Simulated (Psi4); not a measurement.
# C2H4O (acetaldehyde) at r2SCAN/def2-SVPD, part 2 of 2

Psi4 1.11. Earlier steps stand in the parts before.

## Step 3: The doublet anion, same level

The input, c2h4o.py:

```python
import psi4

psi4.set_memory('2200 MB')
psi4.set_num_threads(1)
psi4.set_output_file('output.dat', False)

m = psi4.geometry("""
-1 2
C     -0.94461740     0.60278484    -0.48411004
C      1.26226146    -0.79967540     0.58180888
O      2.94653656    -1.68743094    -0.64955556
H     -2.69652580    -0.34224830     0.07866930
H     -0.82403397     0.71461883    -2.53548334
H     -1.01168378     2.50201629     0.33279967
H      1.26806292    -0.99006531     2.67590888
units bohr
symmetry c1
""")

options = {'reference': 'uks', 'puream': True, 'e_convergence': 1e-09, 'd_convergence': 1e-08, 'scf_type': 'pk', 'dft_radial_points': 99, 'dft_spherical_points': 590, 'maxiter': 100}
psi4.set_options(options)

E, wfn = psi4.gradient('r2scan/def2-SVPD', return_wfn=True)
psi4.oeprop(wfn, 'DIPOLE', 'QUADRUPOLE', 'LOWDIN_CHARGES', title='R2SCAN')
print('gradient / Eh bohr^-1')
print(E.np.round(6))
print(f'energy = {wfn.energy():.10f} Eh')
for k, v in sorted(psi4.core.scalar_variables().items()):
    print(f'{k:45s} {v:18.10f}')
```

On the command line:

```sh
$ python c2h4o.py
```

output.dat:

```text
Psi4 1.11 release

gradient() will perform analytic gradient computation.

   => Loading Basis Set <=

    Name: DEF2-SVPD
    Role: ORBITAL
    Keyword: BASIS

         ---------------------------------------------------------
                                   SCF
                              UKS Reference
                        1 Threads,   2098 MiB Core
         ---------------------------------------------------------

  ==> Geometry <==

    Molecular point group: c1
    Full point group: C1

    Geometry (in Bohr), charge = -1, multiplicity = 2:

       Center              X                  Y                   Z               Mass
    ------------   -----------------  -----------------  -----------------  -----------------
         C           -2.026963605419     1.226366365280    -0.287386642587    12.000000000000
         C            0.179915254581    -0.176093874720     0.778532277413    12.000000000000
         O            1.864190354581    -1.063849414720    -0.452832162587    15.994914619570
         H           -3.778872005419     0.281333225280     0.275392697413     1.007825032230
         H           -1.906380175419     1.338200355280    -2.338759942587     1.007825032230
         H           -2.094029985419     3.125597815280     0.529523067413     1.007825032230
         H            0.185716714581    -0.366483784720     2.872632277413     1.007825032230

  Running in c1 symmetry.

  Rotational constants: A =      1.91852  B =      0.34191  C =      0.30657 [cm^-1]
  Rotational constants: A =  57515.64193  B =  10250.28532  C =   9190.67570 [MHz]
  Nuclear repulsion =   69.998184096392080

  Charge       = -1
  Multiplicity = 2
  Electrons    = 25
  Nalpha       = 13
  Nbeta        = 12

  ==> Algorithm <==

  SCF Algorithm Type is PK.
  DIIS enabled.
  MOM disabled.
  Fractional occupation disabled.
  Guess Type is SAD.
  Energy threshold   = 1.00e-09
  Density threshold  = 1.00e-08
  Integral threshold = 1.00e-12

  ==> Primary Basis <==

  Basis Set: DEF2-SVPD
    Blend: DEF2-SVPD
    Number of shells: 41
    Number of basis functions: 95
    Number of Cartesian functions: 101
    Spherical Harmonics?: true
    Max angular momentum: 2

  ==> DFT Potential <==

   => LibXC <=

    Version 7.1.2

   => Composite Functional: R2SCAN <=

    r2SCAN Meta-GGA XC Functional  (0.1021/acs.jpclett.0c02405)

    Deriv               =              1
    GGA                 =           TRUE
    Meta                =           TRUE

    Exchange Hybrid     =          FALSE
    MP2 Hybrid          =          FALSE

   => Exchange Functionals <=

    1.0000   XC_MGGA_X_R2SCAN

   => Correlation Functionals <=

    1.0000   XC_MGGA_C_R2SCAN

   => LibXC Density Thresholds  <==

    XC_MGGA_C_R2SCAN:  1.00E-15
    XC_MGGA_X_R2SCAN:  1.00E-11

   => Molecular Quadrature <=

    Radial Scheme          =       TREUTLER
    Pruning Scheme         =           NONE
    Nuclear Scheme         =       TREUTLER

    Blocking Scheme        =         OCTREE
    BS radius alpha        =              1
    Pruning alpha          =              1
    Radial Points          =             99
    Spherical Points       =            590
    Total Points           =         391126
    Total Blocks           =           2823
    Max Points             =            256
    Max Functions          =             95
    Weights Tolerance      =       1.00E-15

  ==> Integral Setup <==

  Using in-core PK algorithm.
   Calculation information:
      Number of atoms:                   7
      Number of AO shells:              41
      Number of primitives:             67
      Number of atomic orbitals:       101
      Number of basis functions:        95

      Integral cutoff                 1.00e-12
      Number of threads:                 1

  Performing in-core PK
  Using 20798160 doubles for integral storage.
  We computed 369801 shell quartets total.
  Whereas there are 371091 unique shell quartets.

  ==> DiskJK: Disk-Based J/K Matrices <==

    J tasked:                  Yes
    K tasked:                   No
    wK tasked:                  No
    Memory [MiB]:              621
    Schwarz Cutoff:          1E-12

  Cached 33.3% of DFT collocation blocks in 0.839 [GiB].

  Minimum eigenvalue in the overlap matrix is 2.9558489566E-04.
  Reciprocal condition number of the overlap matrix is 3.2640708380E-05.
    Using symmetric orthogonalization.

  ==> Pre-Iterations <==

  SCF Guess: Superposition of Atomic Densities via on-the-fly atomic UHF (no occupation information).

   -------------------------
    Irrep   Nso     Nmo
   -------------------------
     A         95      95
   -------------------------
    Total      95      95
   -------------------------

  ==> Iterations <==

                        Total Energy        Delta E     RMS |[F,P]|

   @UKS iter SAD:  -153.17167166595402   -1.53172e+02   0.00000e+00
   @UKS iter   1:  -153.07847316922070    9.31985e-02   1.01380e-02 ADIIS/DIIS
   @UKS iter   2:  -149.10613941404216    3.97233e+00   2.64440e-02 ADIIS/DIIS
   @UKS iter   3:  -153.45732920027660   -4.35119e+00   5.07281e-03 ADIIS/DIIS
   @UKS iter   4:  -153.53464646604479   -7.73173e-02   3.37174e-03 ADIIS/DIIS
   @UKS iter   5:  -153.57601530516740   -4.13688e-02   6.21087e-04 ADIIS/DIIS
   @UKS iter   6:  -153.57771989775819   -1.70459e-03   2.66429e-04 ADIIS/DIIS
   @UKS iter   7:  -153.57799776394785   -2.77866e-04   4.01036e-05 DIIS
   @UKS iter   8:  -153.57800726585486   -9.50191e-06   1.09735e-05 DIIS
   @UKS iter   9:  -153.57800830165652   -1.03580e-06   3.71233e-06 DIIS
   @UKS iter  10:  -153.57800845072205   -1.49066e-07   1.22001e-06 DIIS
   @UKS iter  11:  -153.57800846838910   -1.76670e-08   2.48921e-07 DIIS
   @UKS iter  12:  -153.57800847134936   -2.96026e-09   1.49162e-07 DIIS
   @UKS iter  13:  -153.57800847492749   -3.57812e-09   1.67895e-07 DIIS
   @UKS iter  14:  -153.57800846757306    7.35443e-09   8.61134e-08 DIIS
   @UKS iter  15:  -153.57800846537279    2.20027e-09   1.41702e-08 DIIS
   @UKS iter  16:  -153.57800846536452    8.27072e-12   6.81661e-09 DIIS
  Energy and wave function converged.

  ==> Post-Iterations <==

   Electrons on quadrature grid:
      Nalpha   =   12.9999995255 ; deviation = -4.745e-07
      Nbeta    =   11.9999997703 ; deviation = -2.297e-07
      Ntotal   =   24.9999992958 ; deviation = -7.042e-07

   @Spin Contamination Metric:   6.233264038E-03
   @S^2 Expected:                7.500000000E-01
   @S^2 Observed:                7.562332640E-01
   @S   Expected:                5.000000000E-01
   @S   Observed:                5.000000000E-01

    Orbital Energies [Eh]
    ---------------------

    Alpha Occupied:

       1A    -18.665523     2A     -9.836198     3A     -9.819959
       4A     -0.719330     5A     -0.476474     6A     -0.286822
       7A     -0.198299     8A     -0.187746     9A     -0.149607
      10A     -0.119114    11A     -0.087973    12A      0.038035
      13A      0.174319

    Alpha Virtual:

      14A      0.191397    15A      0.226967    16A      0.261387
      17A      0.266281    18A      0.286442    19A      0.300470
      20A      0.303954    21A      0.312082    22A      0.341087
      23A      0.367466    24A      0.382905    25A      0.398312
      26A      0.431547    27A      0.461765    28A      0.463620
      29A      0.486393    30A      0.525733    31A      0.528953
      32A      0.535993    33A      0.554971    34A      0.556818
      35A      0.569667    36A      0.599374    37A      0.616497
      38A      0.619655    39A      0.636045    40A      0.651037
      41A      0.667353    42A      0.675971    43A      0.694352
      44A      0.703491    45A      0.756562    46A      0.763869
      47A      0.784457    48A      0.814849    49A      0.872629
      50A      0.899619    51A      0.912209    52A      0.919627
      53A      1.040183    54A      1.043079    55A      1.117749
      56A      1.155017    57A      1.194508    58A      1.198669
      59A      1.227342    60A      1.236759    61A      1.249831
      62A      1.333696    63A      1.429448    64A      1.491751
      65A      1.733354    66A      1.755501    67A      1.767086
      68A      1.810700    69A      1.819280    70A      1.873482
      71A      1.940891    72A      2.026175    73A      2.063196
      74A      2.122957    75A      2.165993    76A      2.172808
      77A      2.200520    78A      2.254045    79A      2.311202
      80A      2.344889    81A      2.479238    82A      2.527745
      83A      2.743877    84A      2.761720    85A      2.812079
      86A      2.909418    87A      3.070396    88A      3.114386
      89A      3.168683    90A      3.301386    91A      3.329382
      92A      3.370252    93A      3.498823    94A      3.779892
      95A      4.053212

    Beta Occupied:

       1A    -18.655204     2A     -9.837360     3A     -9.809421
       4A     -0.703058     5A     -0.471261     6A     -0.265813
       7A     -0.192849     8A     -0.175744     9A     -0.144857
      10A     -0.109220    11A     -0.043559    12A      0.045466

    Beta Virtual:

      13A      0.203648    14A      0.235103    15A      0.250705
      16A      0.273411    17A      0.279873    18A      0.295958
      19A      0.310178    20A      0.310265    21A      0.320021
      22A      0.357273    23A      0.373641    24A      0.389696
      25A      0.406857    26A      0.464478    27A      0.470818
      28A      0.476076    29A      0.489996    30A      0.537906
      31A      0.546290    32A      0.553602    33A      0.563369
      34A      0.571045    35A      0.588133    36A      0.612178
      37A      0.629005    38A      0.632565    39A      0.644826
      40A      0.662745    41A      0.676266    42A      0.690238
      43A      0.700897    44A      0.721156    45A      0.767181
      46A      0.786394    47A      0.792375    48A      0.838913
      49A      0.880557    50A      0.910930    51A      0.923274
      52A      0.935472    53A      1.049517    54A      1.069157
      55A      1.125747    56A      1.161967    57A      1.202936
      58A      1.205035    59A      1.238921    60A      1.257832
      61A      1.272918    62A      1.339295    63A      1.433864
      64A      1.504354    65A      1.746651    66A      1.777877
      67A      1.780797    68A      1.823394    69A      1.846994
      70A      1.882680    71A      1.952556    72A      2.053403
      73A      2.071507    74A      2.142560    75A      2.175724
      76A      2.176597    77A      2.216161    78A      2.272678
      79A      2.336514    80A      2.349477    81A      2.494694
      82A      2.549666    83A      2.759569    84A      2.770349
      85A      2.825022    86A      2.910693    87A      3.087920
      88A      3.118893    89A      3.205647    90A      3.309525
      91A      3.339387    92A      3.378337    93A      3.544569
      94A      3.785180    95A      4.072618

    Final Occupation by Irrep:
              A
    DOCC [    12 ]
    SOCC [     1 ]
    NA   [    13 ]
    NB   [    12 ]

  @UKS Final Energy:  -153.57800846536452

   => Energetics <=

    Nuclear Repulsion Energy =             69.9981840963920803
    One-Electron Energy =                -352.7384290226625581
    Two-Electron Energy =                 150.2285135281431963
    DFT Exchange-Correlation Energy =     -21.0662770672372517
    Empirical Dispersion Energy =           0.0000000000000000
    VV10 Nonlocal Energy =                  0.0000000000000000
    Total Energy =                       -153.5780084653645190

  UHF NO Occupations:
  HONO-2 :   11  A 1.9989792
  HONO-1 :   12  A 1.9986864
  HONO-0 :   13  A 1.0000000
  LUNO+0 :   14  A 0.0013136
  LUNO+1 :   15  A 0.0010208
  LUNO+2 :   16  A 0.0002624
  LUNO+3 :   17  A 0.0002582

Computation Completed

Properties will be evaluated at   0.000000,   0.000000,   0.000000 [a0]

Properties computed using the SCF density matrix

 Multipole Moments:

 ------------------------------------------------------------------------------------
     Multipole            Electronic (a.u.)      Nuclear  (a.u.)        Total (a.u.)
 ------------------------------------------------------------------------------------

 L = 1.  Multiply by 2.5417464519 to convert [e a0] to [Debye]
 Dipole X            :          3.0484287           -3.7623327           -0.7139040
 Dipole Y            :         -1.7433780            2.1694872            0.4261093
 Dipole Z            :         -0.6993913            0.6630046           -0.0363867
 Magnitude           :                                                    0.8321971

 ------------------------------------------------------------------------------------

	total time  =        105 seconds =       1.75 minutes

         ------------------------------------------------------------
                                   SCF GRAD
         ------------------------------------------------------------

  ==> Geometry <==

    Molecular point group: c1
    Full point group: C1

    Geometry (in Bohr), charge = -1, multiplicity = 2:

       Center              X                  Y                   Z               Mass
    ------------   -----------------  -----------------  -----------------  -----------------
         C           -2.026963605419     1.226366365280    -0.287386642587    12.000000000000
         C            0.179915254581    -0.176093874720     0.778532277413    12.000000000000
         O            1.864190354581    -1.063849414720    -0.452832162587    15.994914619570
         H           -3.778872005419     0.281333225280     0.275392697413     1.007825032230
         H           -1.906380175419     1.338200355280    -2.338759942587     1.007825032230
         H           -2.094029985419     3.125597815280     0.529523067413     1.007825032230
         H            0.185716714581    -0.366483784720     2.872632277413     1.007825032230

  Nuclear repulsion =   69.998184096392080

  ==> Basis Set <==

  Basis Set: DEF2-SVPD
    Blend: DEF2-SVPD
    Number of shells: 41
    Number of basis functions: 95
    Number of Cartesian functions: 101
    Spherical Harmonics?: true
    Max angular momentum: 2

  ==> DirectJKGrad: Integral-Direct SCF Gradients <==

    Gradient:                    1
    J tasked:                  Yes
    K tasked:                   No
    wK tasked:                  No
    Integrals threads:           1
    Schwarz Cutoff:          1E-12

  ==> DFT Potential <==

   => LibXC <=

    Version 7.1.2

   => Composite Functional: R2SCAN <=

    r2SCAN Meta-GGA XC Functional  (0.1021/acs.jpclett.0c02405)

    Deriv               =              1
    GGA                 =           TRUE
    Meta                =           TRUE

    Exchange Hybrid     =          FALSE
    MP2 Hybrid          =          FALSE

   => Exchange Functionals <=

    1.0000   XC_MGGA_X_R2SCAN

   => Correlation Functionals <=

    1.0000   XC_MGGA_C_R2SCAN

   => LibXC Density Thresholds  <==

    XC_MGGA_C_R2SCAN:  1.00E-15
    XC_MGGA_X_R2SCAN:  1.00E-11

   => Molecular Quadrature <=

    Radial Scheme          =       TREUTLER
    Pruning Scheme         =           NONE
    Nuclear Scheme         =       TREUTLER

    Blocking Scheme        =         OCTREE
    BS radius alpha        =              1
    Pruning alpha          =              1
    Radial Points          =             99
    Spherical Points       =            590
    Total Points           =         391126
    Total Blocks           =           2823
    Max Points             =            256
    Max Functions          =             95
    Weights Tolerance      =       1.00E-15

  -Total Gradient:
     Atom            X                  Y                   Z
    ------   -----------------  -----------------  -----------------
       1       -0.007130354459     0.005386451221    -0.012921349058
       2        0.087759529040    -0.045641888331    -0.071004642133
       3       -0.111790217611     0.058538524716     0.086024338294
       4        0.018824412602     0.001938903115     0.002362009749
       5       -0.000004134587    -0.000762471322     0.008551612083
       6        0.007229583416    -0.017646489087     0.000609910847
       7        0.005107397356    -0.001811603773    -0.013612844355

	total time  =         13 seconds =       0.22 minutes

Properties will be evaluated at   0.000000,   0.000000,   0.000000 [a0]

Properties computed using the R2SCAN density matrix

 Multipole Moments:

 ------------------------------------------------------------------------------------
     Multipole            Electronic (a.u.)      Nuclear  (a.u.)        Total (a.u.)
 ------------------------------------------------------------------------------------

 L = 1.  Multiply by 2.5417464519 to convert [e a0] to [Debye]
 Dipole X            :          3.0484287           -3.7623327           -0.7139040
 Dipole Y            :         -1.7433780            2.1694872            0.4261093
 Dipole Z            :         -0.6993913            0.6630046           -0.0363867
 Magnitude           :                                                    0.8321971

 L = 2.  Multiply by 1.3450342976 to convert [e a0^2] to [Debye ang]
 Quadrupole XX       :        -97.1154068           74.9809624          -22.1344443
 Quadrupole XY       :         43.8176555          -41.1980329            2.6196226
 Quadrupole XZ       :          0.3308470            0.4247803            0.7556273
 Quadrupole YY       :        -49.1549338           30.0377063          -19.1172274
 Quadrupole YZ       :          1.1592581           -1.5332039           -0.3739458
 Quadrupole ZZ       :        -38.2727992           19.8507274          -18.4220718
 Traceless XX        :        -35.6010269           33.3578304           -2.2431965
 Traceless YY        :         12.3594461          -11.5854257            0.7740204
 Traceless ZZ        :         23.2415807          -21.7724047            1.4691760

 ------------------------------------------------------------------------------------
  Lowdin Charges: (a.u.)
   Center  Symbol    Alpha    Beta     Spin     Total
       1     C     3.02166  2.95462  0.06704  0.02372
       2     C     3.37178  2.92798  0.44380 -0.29976
       3     O     4.39896  4.05283  0.34614 -0.45179
       4     H     0.56028  0.51401  0.04627 -0.07429
       5     H     0.52089  0.52019  0.00070 -0.04108
       6     H     0.56030  0.51401  0.04629 -0.07430
       7     H     0.56613  0.51637  0.04976 -0.08250

  Total alpha = 13.00000, Total beta = 12.00000, Total charge = -1.00000
```

On the terminal:

```text
gradient / Eh bohr^-1
[[-7.1300e-03  5.3860e-03 -1.2921e-02]
 [ 8.7760e-02 -4.5642e-02 -7.1005e-02]
 [-1.1179e-01  5.8539e-02  8.6024e-02]
 [ 1.8824e-02  1.9390e-03  2.3620e-03]
 [-4.0000e-06 -7.6200e-04  8.5520e-03]
 [ 7.2300e-03 -1.7646e-02  6.1000e-04]
 [ 5.1070e-03 -1.8120e-03 -1.3613e-02]]
energy = -153.5780084654 Eh
CURRENT ENERGY                                   -153.5780084654
CURRENT REFERENCE ENERGY                         -153.5780084654
DD SOLVATION ENERGY                                 0.0000000000
DFT FUNCTIONAL TOTAL ENERGY                      -153.5780084654
DFT TOTAL ENERGY                                 -153.5780084654
DFT VV10 ENERGY                                     0.0000000000
DFT XC ENERGY                                     -21.0662770672
GRID ELECTRONS ALPHA                               12.9999995255
GRID ELECTRONS BETA                                11.9999997703
GRID ELECTRONS TOTAL                               24.9999992958
NUCLEAR REPULSION ENERGY                           69.9981840964
ONE-ELECTRON ENERGY                              -352.7384290227
PCM POLARIZATION ENERGY                             0.0000000000
PE ENERGY                                           0.0000000000
SCF ITERATION ENERGY                             -153.5780084654
SCF ITERATIONS                                     16.0000000000
SCF TOTAL ENERGY                                 -153.5780084654
TWO-ELECTRON ENERGY                               150.2285135281
XC GRID RADIAL POINTS                              99.0000000000
XC GRID SPHERICAL POINTS                          590.0000000000
XC GRID TOTAL POINTS                           391126.0000000000
```

Wall time 2 min (1 thread of Intel Xeon Platinum 8259CL at 2.50GHz (Skylake/Cascade Lake), shared host); peak memory 1.2 GiB.

## Step 4: Results

The summary covers parts 1 to 2.

Level: r2SCAN/def2-SVPD.

| quantity | value |
| --- | --- |
| singlet C2H4O: total energy | -153.63421 Eh |
| singlet C2H4O: dipole moment | 2.88 D |
| singlet C2H4O: HOMO energy | -6.27 eV |
| singlet C2H4O: LUMO energy | -1.71 eV |
| singlet C2H4O: HOMO–LUMO gap | 4.56 eV |
| singlet C2H4O: largest force on an atom | 0.789 eV/Å |
| doublet anion: total energy | -153.57801 Eh |
| doublet anion: HOMO energy (highest over α and β) | 4.74 eV |
| doublet anion: LUMO energy (lowest over α and β) | 5.21 eV |
| doublet anion: ⟨S²⟩ | 0.756 |
| doublet anion: largest force on an atom | 7.853 eV/Å |
| vertical electron affinity (to the doublet anion) | -1.529 eV |

**Reading.** The anion lies 1.53 eV (35 kcal/mol) above the neutral: the electron isn't bound at this level, and such a value depends on the basis. The largest force (singlet C2H4O) is 0.79 eV/Å: the shape isn't a stationary point for this species at this level. At r2SCAN/def2-SVPD: The measured dipole moment is 2.69 D (NIST CCCBDB); the computed value is 0.19 D (7 %) too high. The HOMO (doublet anion) lies at positive energy, 4.74 eV, from the functional's self-interaction, a short basis or an electron that isn't bound; only total energies against the neutral tell.
